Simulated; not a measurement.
**AlSiH2 (quartet): trial inputs and their diagnosis at distance Si1–Al2 = 2.990 Å**

1 input is run for AlSiH2 (quartet) as typed; the log has to tell whether the result can be used and what must change.

Method: the settings change from run to run; program: unnamed code, Gaussian basis.

## 1. What is computed

The geometry derives from a PBE0/def2-TZVP stationary point (not a proven minimum). One bond is set to the value named and the two fragments are kept rigid.

4 atoms, charge 0, spin multiplicity 4.

Atoms are counted from 1 here; the program's logs count them from 0.

Bond lengths: Al2–H3 1.583 Å, Al2–H4 1.583 Å. Angles: H3–Al2–H4 125.2°.

Coordinates:

```xyz
4

Si    0.0000    0.0000    1.5446
Al    0.0000    0.0000   -1.4454
H     0.0000    1.4055   -2.1740
H     0.0000   -1.4055   -2.1740
```

## 2. Input 1

in.yaml

```yaml
crystal:
  periodic: [false, false, false]
  atoms:
    - {symbol: Si, position_ang: [0.000000, 0.000000, 1.544615]}
    - {symbol: Al, position_ang: [0.000000, 0.000000, -1.445385]}
    - {symbol: H, position_ang: [0.000000, 1.405470, -2.174035]}
    - {symbol: H, position_ang: [0.000000, -1.405470, -2.174035]}
basis:
  gaussian: {orbitals: "6-31++G**"}
magnetization: {spin_polarized: false, initial_magnetization: 3}
correlation: {active_space: {window: {electrons: 5, orbitals: 5}, states: [{multiplicity: 4, irrep: T2g, weights: [1]}]}}
scf: {lower_state_search: off}
```

Run with:

```bash
> dft run in.yaml --threads 1 --pin off --events-out ev --progress --plain --max-ram 2393MiB
```

Log:

```text
Functional definition: HF
  name "HF"
  cite "Fock, Z. Phys. 61, 126 (1930) doi:10.1007/BF01340294"
  parent pbe
  exchange = exact_x
  correlation = 0
these checks for a lower state are left out or cut short: stability, starts, cluster_reference, orbital_swaps, neighbouring_geometries, increment
907 factors; integrals over basis functions are off by at most 2.5e-7 eV
mean field evaluation 1: about -14471.9499 eV, gradient 8.3e0 eV
mean field evaluation 2: about -14471.9702 eV, gradient 8.3e0 eV
mean field evaluation 4: about -14473.0277 eV, gradient 9.6e-1 eV
mean field evaluation 8: about -14473.0463 eV, gradient 2.0e-1 eV
mean field evaluation 16: about -14473.0485 eV, gradient 2.1e-6 eV
mean field -14473.04848669 eV, -531.8747217013 hartree, gradient 2.1e-6 eV, S^2 3.750000; 0 other end points of the search recorded, 0 dependent functions left out
reference -14473.04848669 eV, -531.8747217013 hartree; 16, 13 occupied and 42, 45 virtual orbitals, 907 factors
Error: the irrep T2g is not accepted for these orbitals, which take A1, B1, B2, A2, or 1 to 4
```

Run time: 0.42 s. Hardware: 1 thread of Intel Xeon 6975P-C, shared host.

Diagnosis: The run stopped with an error. The symmetry label isn't in the molecule's group. To mend it, name an irrep that the log lists.

## 3. How the runs ended

```csv
input,level,ended,cause,time
1,"CASSCF(5,5)/6-31++G**",stopped by an error,the symmetry label isn't in the molecule's group,0.42 s
```

1 stopped by an error.
